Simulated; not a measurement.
# Polymorphs of PdRh

Computed with an electronic-structure code, DFT PBE, scalar-relativistic, plane waves, PAW. All cells share a 420 eV cutoff and Γ-centred k meshes spaced at most 0.3 Å⁻¹ (0.19 for metals, 2π included).

All energies are static (0 K, no zero-point motion). Only the structures computed here compete, so a lower one can exist. The k mesh leaves about 4 meV/atom of noise in metals. No run is spin-polarised.

```csv
#,started from,space group,atoms,V (Å³/atom),ΔE (meV/atom),gap on mesh (eV)
1,database cell,R-3m (No. 166),2,14.6,0,0.00
2,CuAu (L1_0) type,P4/mmm (No. 123),2,14.7,23,0.00
3,caesium chloride type,Pm-3m (No. 221),2,14.9,183,0.00
4,FeSi (B20) type,P2_13 (No. 198),8,15.2,234,0.00
```

The lowest structure: Space group R-3m (No. 166), trigonal, a = 2.749 Å, c = 13.428 Å. Around Pd lie 6 Rh at 2.74 Å and 6 Pd at 2.75 Å; around Rh lie 6 Pd at 2.74 Å and 6 Rh at 2.75 Å. Its energy against the elements is 0.09 eV/atom, so it is unstable even against them. Energies over the elements count from the lowest elemental structures computed at the same level, with no empirical corrections.

Space group R-3m:H (No. 166). a = 2.749 Å, b = 2.749 Å, c = 13.428 Å, α = 90.00°, β = 90.00°, γ = 120.00°
| atom | site | symmetry | x | y | z |
| --- | --- | --- | --- | --- | --- |
| Pd | 3a | -3m | 0.0000 | 0.0000 | 0.0000 |
| Rh | 3b | -3m | 0.3333 | 0.6667 | 0.1667 |

The second: Space group P4/mmm (No. 123), tetragonal, a = 2.756 Å, c = 3.862 Å. Pd has 8 Rh at 2.74 Å and 4 Pd at 2.76 Å; Rh is coordinated by 8 Pd at 2.74 Å and 4 Rh at 2.76 Å.

Cost: 9 of the runs behind this took 2.7 s to 3.6 min of wall time each (median 31 s), on 1 to 4 threads of various Arm Neoverse and Intel Xeon processors (where recorded). Launch command of the longest: `dft run input.yaml --threads 1 --pin off --max-ram 2560MiB --backend cpu --events-out ev --progress --plain --runs-dir out`. Some hosts were shared, and the program was a development build.
